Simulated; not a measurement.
**CHBSi+ (doublet): correlated methods under varied settings**

What do other methods and options give for CHBSi+ (doublet) at this geometry, and how long do they take?

Method: the settings change from run to run; program: unnamed code, Gaussian basis.

18 further runs of the same task are left out: 5 that didn't finish, 13 set aside as unsound or not needed.

## Step 1: What is computed

The geometry is a PBE0/def2-TZVP stationary point (not a proven minimum) of the parent state, kept for this charge and spin.

4 atoms, charge 1, spin multiplicity 2.

Atoms are counted from 1 here; the program's logs count them from 0.

Bond lengths: C1–B2 1.396 Å, B2–Si3 1.912 Å, Si3–H4 1.520 Å. Angles: C1–B2–Si3 172.2°, B2–Si3–H4 92.7°.

## Step 2: CASSCF(9,7)/6-31G

The input, in.yaml:

```yaml
crystal:
  periodic: [false, false, false]
  atoms:
    - {symbol: C, position_ang: [0.000000, 0.013962, 2.143144]}
    - {symbol: B, position_ang: [0.000000, 0.080821, 0.748773]}
    - {symbol: Si, position_ang: [0.000000, -0.087981, -1.155894]}
    - {symbol: H, position_ang: [0.000000, 1.418282, -1.360996]}
basis:
  gaussian: {orbitals: 6-31G}
total_charge: 1
magnetization: {spin_polarized: false, initial_magnetization: 1}
correlation: {active_space: {window: {electrons: 9, orbitals: 7}, states: [{multiplicity: 2, weights: [1, 1, 1, 1]}], root: 0}}
output: {forces: true}
```

Command:

```console
dft run in.yaml --threads 1 --pin off --events-out ev --progress --plain --max-ram 2393MiB
```

What it wrote (excerpt; [...] marks lines left out):

```text
Functional definition: HF
  name "HF"
  cite "Fock, Z. Phys. 61, 126 (1930) doi:10.1007/BF01340294"
  parent pbe
[...]
713 factors; integrals over basis functions are off by at most 1.7e-7 eV
[...]
mean field -9562.25696809 eV, -351.4064620468 hartree, gradient 2.4e-6 eV, S^2 0.750000; 20 other end points of the search recorded, 0 dependent functions left out
reference -9562.25696809 eV, -351.4064620468 hartree; 13, 12 occupied and 20, 21 virtual orbitals, 713 factors
state -9564.83740361 eV, -351.5012913029 hartree
state -9563.55083669 eV, -351.4540108409 hartree
state -9563.48111940 eV, -351.4514487777 hartree
state -9563.10354716 eV, -351.4375732538 hartree
[...]
Total energy: -9564.83740361 eV, -351.5012913029 hartree
Atom 0 at     0.000000     0.013962     2.143144 Å, force     0.000000     0.417122     1.335308 eV/Å
Atom 1 at     0.000000     0.080821     0.748773 Å, force    -0.000000    -1.776988    -1.535450 eV/Å
Atom 2 at     0.000000    -0.087981    -1.155894 Å, force     0.000000     1.919568     1.375644 eV/Å
Atom 3 at     0.000000     1.418282    -1.360996 Å, force    -0.000000    -0.559701    -1.175501 eV/Å
Dipole moment:    -0.000000    -0.097273    -0.438413 e Å
```

Run time: 8 s. Hardware: 1 thread of Arm Neoverse V2, shared host.

From the report: 735 determinants; active occupations (of the averaged states) 2.00, 1.99, 1.56, 1.41, 1.18, 0.75, 0.11.

## Step 3: CASCI(1,2)/6-31G

Edit in.yaml of step 2 so:

```diff
@@ -11,3 +11,3 @@
 magnetization: {spin_polarized: false, initial_magnetization: 1}
-correlation: {active_space: {window: {electrons: 9, orbitals: 7}, states: [{multiplicity: 2, weights: [1, 1, 1, 1]}], root: 0}}
+correlation: {active_space: {window: {electrons: 1, orbitals: 2}, fixed_orbitals: true}}
 output: {forces: true}
```

Launched as before.

What it wrote (excerpt; [...] marks lines left out):

```text
Functional definition: HF
  name "HF"
  cite "Fock, Z. Phys. 61, 126 (1930) doi:10.1007/BF01340294"
  parent pbe
[...]
425 factors; integrals over basis functions are off by at most 2.1e-4 eV
[...]
mean field -9562.25691341 eV, -351.4064600374 hartree, gradient 2.4e-6 eV, S^2 0.750000; 20 other end points of the search recorded, 0 dependent functions left out
reference -9562.25691341 eV, -351.4064600374 hartree; 13, 12 occupied and 20, 21 virtual orbitals, 425 factors
state -9562.25691341 eV, -351.4064600374 hartree
[...]
Total energy: -9562.25691341 eV, -351.4064600374 hartree
Atom 0 at     0.000000     0.013962     2.143144 Å, force     0.000000    -0.287377     6.733443 eV/Å
Atom 1 at     0.000000     0.080821     0.748773 Å, force    -0.000000     0.127069    -5.015907 eV/Å
Atom 2 at     0.000000    -0.087981    -1.155894 Å, force    -0.000000     0.236979    -1.365635 eV/Å
Atom 3 at     0.000000     1.418282    -1.360996 Å, force    -0.000000    -0.076670    -0.351900 eV/Å
Dipole moment:     0.000000     0.073470    -0.071265 e Å
```

Wall time 1.4 s (1 thread of Arm Neoverse V2, shared host).

From the report: 1 determinant; active occupations 1.00, 0.00. With so small a space the active step adds no correlation: the energy is the mean field's.

## Step 4: BCCD on UHF/cc-pVDZ

The input, in.yaml:

```yaml
crystal:
  periodic: [false, false, false]
  atoms:
    - {symbol: C, position_ang: [0.000000, 0.013962, 2.143144]}
    - {symbol: B, position_ang: [0.000000, 0.080821, 0.748773]}
    - {symbol: Si, position_ang: [0.000000, -0.087981, -1.155894]}
    - {symbol: H, position_ang: [0.000000, 1.418282, -1.360996]}
basis:
  gaussian: {orbitals: cc-pVDZ}
total_charge: 1
magnetization: {spin_polarized: true, initial_magnetization: 1}
correlation: {method: bccd, electrons: valence}
scf: {lower_state_search: light}
```

Launched as before.

What it wrote (excerpt; [...] marks lines left out):

```text
Functional definition: HF
  name "HF"
  cite "Fock, Z. Phys. 61, 126 (1930) doi:10.1007/BF01340294"
  parent pbe
[...]
494 factors; integrals over basis functions are off by at most 1.3e-3 eV
[...]
mean field -9566.49053179 eV, -351.5620426432 hartree, gradient 2.9e-6 eV, S^2 2.515410; 21 other end points of the search recorded, 0 dependent functions left out
determinant -9566.49053179 eV, -351.5620426432 hartree, with singles and doubles -9572.33666152 eV, -351.7768839481 hartree
determinant -9565.39910708 eV, -351.5219335250 hartree, with singles and doubles -9571.79104083 eV, -351.7568327575 hartree
determinant -9565.35085850 eV, -351.5201604221 hartree, with singles and doubles -9571.79914729 eV, -351.7571306643 hartree
determinant -9565.28048542 eV, -351.5175742592 hartree, with singles and doubles -9571.56608200 eV, -351.7485656728 hartree
[...]
determinant -9564.09464923 eV, -351.4739955829 hartree, with singles and doubles -9571.53720641 eV, -351.7475045145 hartree
determinant -9566.49053179 eV, -351.5620426432 hartree, with singles and doubles -9572.36841086 eV, -351.7780507148 hartree
determinant -9565.39910708 eV, -351.5219335250 hartree, with singles and doubles -9571.90937065 eV, -351.7611812982 hartree
determinant -9565.35085850 eV, -351.5201604221 hartree, with singles and doubles -9571.81655580 eV, -351.7577704155 hartree
7 core orbitals not correlated: weight in the atoms' cores, before any rotation towards them, 1.000 or more for the frozen orbitals, at most 0.000 for the correlated occupied ones
reference -9566.49053179 eV, -351.5620426432 hartree; 6, 5 occupied and 38, 39 virtual orbitals, 494 factors
second order -4.57472142 eV of doubles, -0.00000000 eV of singles
cycle   1  -5.86849107 eV  change    9.4e-3 eV  update   4.1e-2
[...]
cycle  18  -5.84329607 eV  change   -6.1e-6 eV  update   9.0e-6
Total energy: -9572.33382786 eV, -351.7767798131 hartree
```

Wall time 18 s (1 thread of Arm Neoverse V2, shared host).

From the report: ⟨S²⟩ of the determinant 2.515 (pure doublet: 0.75); correlation -5.8433 eV; largest double amplitude 0.09. The determinant is far from a pure spin state, so its energy mixes those of several spin states (harmless only where they are near-degenerate, as at dissociation).

## Step 5: CISD/cc-pVDZ

The input, in.yaml:

```yaml
crystal:
  periodic: [false, false, false]
  atoms:
    - {symbol: C, position_ang: [0.000000, 0.013962, 2.143144]}
    - {symbol: B, position_ang: [0.000000, 0.080821, 0.748773]}
    - {symbol: Si, position_ang: [0.000000, -0.087981, -1.155894]}
    - {symbol: H, position_ang: [0.000000, 1.418282, -1.360996]}
basis:
  gaussian: {orbitals: cc-pVDZ, point_charges: [{charge: -1.00, position_ang: [3.978, 0.938, 0.121]}]}
total_charge: 1
magnetization: {spin_polarized: false, initial_magnetization: 1}
correlation: {active_space: {ras: {orbitals: [5, 1, 38], electrons: 11, max_holes: 2, max_particles: 2}, fixed_orbitals: true}}
```

The command is unchanged.

What it wrote (excerpt; [...] marks lines left out):

```text
Functional definition: HF
  name "HF"
  cite "Fock, Z. Phys. 61, 126 (1930) doi:10.1007/BF01340294"
  parent pbe
[...]
494 factors; integrals over basis functions are off by at most 1.3e-3 eV
[...]
mean field -9567.90716111 eV, -351.6141028105 hartree, gradient 1.4e-6 eV, S^2 0.750000; 19 other end points of the search recorded, 0 dependent functions left out
reference -9567.90716111 eV, -351.6141028105 hartree; 13, 12 occupied and 38, 39 virtual orbitals, 494 factors
state -9574.17130817 eV, -351.8443059689 hartree
Total energy: -9574.17130817 eV, -351.8443059689 hartree
```

Wall time 6.5 s (1 thread of Arm Neoverse V2, shared host).

From the report: 94,854 determinants.

## Step 6: MRCISD+Q(1,6)/STO-3G

The input, in.yaml:

```yaml
crystal:
  periodic: [false, false, false]
  atoms:
    - {symbol: C, position_ang: [0.000000, 0.013962, 2.143144]}
    - {symbol: B, position_ang: [0.000000, 0.080821, 0.748773]}
    - {symbol: Si, position_ang: [0.000000, -0.087981, -1.155894]}
    - {symbol: H, position_ang: [0.000000, 1.418282, -1.360996]}
basis:
  gaussian: {orbitals: STO-3G}
total_charge: 1
magnetization: {spin_polarized: false, initial_magnetization: 1}
correlation: {method: fic_mrcisd_q, electrons: all, active_space: {window: {electrons: 1, orbitals: 6}}}
```

Same command.

What it wrote (excerpt; [...] marks lines left out):

```text
Functional definition: HF
  name "HF"
  cite "Fock, Z. Phys. 61, 126 (1930) doi:10.1007/BF01340294"
  parent pbe
[...]
238 factors; integrals over basis functions are off by at most 9.5e-5 eV
[...]
mean field -9453.50928283 eV, -347.4100583253 hartree, gradient 2.4e-6 eV, S^2 0.750000; 14 other end points of the search recorded, 0 dependent functions left out
reference -9453.50928283 eV, -347.4100583253 hartree; 13, 12 occupied and 7, 8 virtual orbitals, 238 factors
state -9453.50928283 eV, -347.4100583253 hartree
contracted CI cycle   1: correlation 0.00000000 eV, 0.0000000000 hartree, residual 1.23e1 eV
contracted CI cycle   2: correlation -3.35462773 eV, -0.1232802954 hartree, residual 3.80e0 eV
contracted CI cycle   3: correlation -3.79535998 eV, -0.1394769067 hartree, residual 1.63e0 eV
contracted CI cycle   4: correlation -3.87291177 eV, -0.1423268825 hartree, residual 7.07e-1 eV
contracted CI cycle   5: correlation -3.89039411 eV, -0.1429693465 hartree, residual 3.52e-1 eV
[...]
contracted CI cycle  12: correlation -4.41718453 eV, -0.1623285375 hartree, residual 1.38e-2 eV
contracted CI cycle  13: correlation -4.41719067 eV, -0.1623287631 hartree, residual 7.36e-3 eV
contracted CI cycle  14: correlation -4.41719222 eV, -0.1623288200 hartree, residual 3.81e-3 eV
contracted CI cycle  15: correlation -4.41719271 eV, -0.1623288379 hartree, residual 2.20e-3 eV
contracted CI cycle  16: correlation -4.41719284 eV, -0.1623288430 hartree, residual 1.23e-3 eV
contracted CI cycle  17: correlation -4.41719289 eV, -0.1623288445 hartree, residual 6.48e-4 eV
state -9453.48036279 eV, -347.4089955336 hartree; corrected -9459.51016654 eV, -347.6305867341 hartree
state -9453.48036279 eV, -347.4089955336 hartree; corrected -9459.51016654 eV, -347.6305867341 hartree
WARN: 5 active orbitals are nearly empty or full. The corrections depend on them more than the energy does, and are more stable in an active space without them
WARN: the results are in doubt because another end's mean lies 0.029 eV lower, and its corrected mean 1.241 eV higher
Total energy: -9459.51016654 eV, -347.6305867341 hartree
In doubt: another end's mean lies 0.029 eV lower, and its corrected mean 1.241 eV higher
```

Run time: 3 s. Hardware: 1 thread of Arm Neoverse V2, shared host.

From the report: 6 determinants; active occupations 1.00, 0.00, 0.00, 0.00, 0.00, 0.00. Mind the lines of doubt at the end of the log.

## Step 7: HF/def2-SVP

The input, in.yaml:

```yaml
crystal:
  periodic: [false, false, false]
  atoms:
    - {symbol: C, position_ang: [0.000000, 0.013962, 2.143144]}
    - {symbol: B, position_ang: [0.000000, 0.080821, 0.748773]}
    - {symbol: Si, position_ang: [0.000000, -0.087981, -1.155894]}
    - {symbol: H, position_ang: [0.000000, 1.418282, -1.360996]}
basis:
  gaussian: {orbitals: def2-SVP}
total_charge: 1
magnetization: {spin_polarized: true, initial_magnetization: 1}
hamiltonian: {xc: hf}
output: {orbitals: {seedname: orbitals}}
```

Same command.

What it wrote (excerpt; [...] marks lines left out):

```text
Functional definition: HF
  name "HF"
  cite "Fock, Z. Phys. 61, 126 (1930) doi:10.1007/BF01340294"
  parent pbe
[...]
509 factors; integrals over basis functions are off by at most 1.2e-3 eV
[...]
mean field -9562.38218477 eV, -351.4110636748 hartree, gradient 2.7e-5 eV, S^2 2.503774; 11 other end points of the search recorded, 0 dependent functions left out
reference -9562.38218477 eV, -351.4110636748 hartree; 13, 12 occupied and 38, 39 virtual orbitals, 509 factors
Total energy: -9562.38218477 eV, -351.4110636748 hartree
```

Wall time 3.6 s (1 thread of Arm Neoverse V2, shared host).

From the report: ⟨S²⟩ of the determinant 2.504 (pure doublet: 0.75). The determinant is far from a pure spin state, so its energy mixes those of several spin states (harmless only where they are near-degenerate, as at dissociation).

## Step 8: CASSCF(3,9)/6-31G

Edit in.yaml of step 7 so:

```diff
@@ -8,6 +8,5 @@
 basis:
-  gaussian: {orbitals: def2-SVP}
+  gaussian: {orbitals: 6-31G}
 total_charge: 1
-magnetization: {spin_polarized: true, initial_magnetization: 1}
-hamiltonian: {xc: hf}
-output: {orbitals: {seedname: orbitals}}
+magnetization: {spin_polarized: false, initial_magnetization: 1}
+correlation: {active_space: {window: {electrons: 3, orbitals: 9}}}
```

Launched as before.

What it wrote (excerpt; [...] marks lines left out):

```text
Functional definition: HF
  name "HF"
  cite "Fock, Z. Phys. 61, 126 (1930) doi:10.1007/BF01340294"
  parent pbe
[...]
425 factors; integrals over basis functions are off by at most 2.1e-4 eV
[...]
mean field -9562.25691341 eV, -351.4064600374 hartree, gradient 2.4e-6 eV, S^2 0.750000; 20 other end points of the search recorded, 0 dependent functions left out
reference -9562.25691341 eV, -351.4064600374 hartree; 13, 12 occupied and 20, 21 virtual orbitals, 425 factors
state -9563.83410644 eV, -351.4644208121 hartree
the orbitals are reached from a further start. From the first start the search ends at -9563.75752534 eV, -351.4616065085 hartree
Total energy: -9563.83410644 eV, -351.4644208121 hartree
```

Wall time 11 s (1 thread of Arm Neoverse V2, shared host).

From the report: 324 determinants; active occupations 1.25, 1.00, 0.74, 0.00, 0.00, 0.00, 0.00, 0.00, 0.00.

## Step 9: CCSD(T) on UHF/cc-pVDZ

Edit in.yaml of step 8 so:

```diff
@@ -8,5 +8,8 @@
 basis:
-  gaussian: {orbitals: 6-31G}
+  gaussian: {orbitals: cc-pVDZ}
 total_charge: 1
-magnetization: {spin_polarized: false, initial_magnetization: 1}
-correlation: {active_space: {window: {electrons: 3, orbitals: 9}}}
+magnetization: {spin_polarized: true, initial_magnetization: 1}
+hamiltonian: {pseudopotentials: {relativity: none}}
+correlation: {method: ccsd_t, electrons: outside_noble_gas, diis_vectors: 1}
+scf: {lower_state_search: full}
+output: {forces: true}
```

Same command.

What it wrote (excerpt; [...] marks lines left out):

```text
Functional definition: HF
  name "HF"
  cite "Fock, Z. Phys. 61, 126 (1930) doi:10.1007/BF01340294"
  parent pbe
[...]
494 factors; integrals over basis functions are off by at most 1.3e-3 eV
[...]
mean field -9566.49053179 eV, -351.5620426432 hartree, gradient 2.9e-6 eV, S^2 2.515410; 29 other end points of the search recorded, 0 dependent functions left out
determinant -9566.49053179 eV, -351.5620426432 hartree, with singles and doubles -9572.33666152 eV, -351.7768839481 hartree
determinant -9565.39910708 eV, -351.5219335250 hartree, with singles and doubles -9571.79104083 eV, -351.7568327575 hartree
determinant -9565.35085850 eV, -351.5201604221 hartree, with singles and doubles -9571.79914729 eV, -351.7571306643 hartree
determinant -9565.33255072 eV, -351.5194876236 hartree, with singles and doubles -9571.68758705 eV, -351.7530309012 hartree
[...]
7 core orbitals not correlated: weight in the atoms' cores, before any rotation towards them, 1.000 or more for the frozen orbitals, at most 0.000 for the correlated occupied ones
reference -9566.49053179 eV, -351.5620426432 hartree; 6, 5 occupied and 38, 39 virtual orbitals, 494 factors
second order -4.57472142 eV of doubles, -0.00000000 eV of singles
cycle   1  -5.87787693 eV  change    2.1e-6 eV  update   3.3e-6
[...]
cycle   5  -5.87788047 eV  change    7.4e-8 eV  update   6.7e-7
perturbative correction -0.29101443 eV, -0.0106945830 hartree
[...]
Total energy: -9572.65942669 eV, -351.7887453494 hartree
Atom 0 at     0.000000     0.013962     2.143144 Å, force    -0.000000     0.224839     1.553305 eV/Å
Atom 1 at     0.000000     0.080821     0.748773 Å, force    -0.000000    -1.262236    -1.279196 eV/Å
Atom 2 at     0.000000    -0.087981    -1.155894 Å, force     0.000000     1.334638     0.750839 eV/Å
Atom 3 at     0.000000     1.418282    -1.360996 Å, force    -0.000000    -0.297240    -1.024948 eV/Å
Dipole moment:     0.000000    -0.077549    -0.313410 e Å
```

Wall time 24 s (1 thread of Arm Neoverse V2, shared host).

From the report: ⟨S²⟩ of the determinant 2.515 (pure doublet: 0.75); correlation -6.1689 eV; T1 0.065; largest double amplitude 0.09. The determinant is far from a pure spin state, so its energy mixes those of several spin states (harmless only where they are near-degenerate, as at dissociation).

## Step 10: CISD/cc-pVTZ

The input, in.yaml:

```yaml
crystal:
  periodic: [false, false, false]
  atoms:
    - {symbol: C, position_ang: [0.000000, 0.013962, 2.143144]}
    - {symbol: B, position_ang: [0.000000, 0.080821, 0.748773]}
    - {symbol: Si, position_ang: [0.000000, -0.087981, -1.155894]}
    - {symbol: H, position_ang: [0.000000, 1.418282, -1.360996]}
basis:
  gaussian: {orbitals: cc-pVTZ}
total_charge: 1
magnetization: {spin_polarized: false, initial_magnetization: 1}
correlation: {active_space: {ras: {orbitals: [5, 1, 95], electrons: 11, max_holes: 2, max_particles: 2}, fixed_orbitals: true}}
accuracy: high
scf: {lower_state_search: off}
```

Same command.

What it wrote:

```text
Functional definition: HF
  name "HF"
  cite "Fock, Z. Phys. 61, 126 (1930) doi:10.1007/BF01340294"
  parent pbe
  exchange = exact_x
  correlation = 0
these checks for a lower state are left out or cut short: stability, starts, cluster_reference, orbital_swaps, neighbouring_geometries, increment
1701 factors; integrals over basis functions are off by at most 3.7e-9 eV
mean field evaluation 1: about -9552.8544 eV, gradient 4.4e1 eV
mean field evaluation 2: about -9552.8635 eV, gradient 4.4e1 eV
mean field evaluation 4: about -9562.9399 eV, gradient 7.0e0 eV
mean field evaluation 8: about -9564.6028 eV, gradient 1.2e0 eV
mean field evaluation 16: about -9564.6876 eV, gradient 1.1e-2 eV
mean field -9564.68761638 eV, -351.4957867240 hartree, gradient 1.6e-8 eV, S^2 0.750000; 0 other end points of the search recorded, 0 dependent functions left out
reference -9564.68761638 eV, -351.4957867240 hartree; 13, 12 occupied and 95, 96 virtual orbitals, 1701 factors
state -9572.12551469 eV, -351.7691244451 hartree
Total energy: -9572.12551469 eV, -351.7691244451 hartree
Checks for a lower state left out: stability, starts, cluster_reference, orbital_swaps, neighbouring_geometries, increment
```

It took 53 s on 1 thread of Arm Neoverse V2, shared host; peak memory 0.76 GiB.

From the report: 303,728 determinants.

## Step 11: All runs side by side

 † marks a result that the program doubts.

```
                                        level         correlated  functions  energy (eV)   time
CASSCF(9,7)/6-31G (lowest root of an average)                            33   -9564.8374    8 s
                             CASCI(1,2)/6-31G                            33   -9562.2569  1.4 s
                          BCCD on UHF/cc-pVDZ            valence         51   -9572.3338   18 s
         CISD/cc-pVDZ (beside a point charge)            valence         51   -9574.1713  6.5 s
                       MRCISD+Q(1,6)/STO-3G †                all         20   -9459.5102    3 s
                                  HF/def2-SVP                            51   -9562.3822  3.6 s
                            CASSCF(3,9)/6-31G                            33   -9563.8341   11 s
                       CCSD(T) on UHF/cc-pVDZ  outside noble gas         51   -9572.6594   24 s
                                 CISD/cc-pVTZ  outside noble gas        108   -9572.1255   53 s
```

## Step 12: Outcome

| quantity | value |
| --- | --- |
| runs | 9 |
| quickest | CASCI(1,2)/6-31G, 1.4 s |
| slowest | CISD/cc-pVTZ, 53 s |

In words: Total energies in different bases, with other cores or another treatment of relativity can't be set against each other. CISD/cc-pVTZ took 37 times as long as CASCI(1,2)/6-31G; the jobs differ in more than the method.
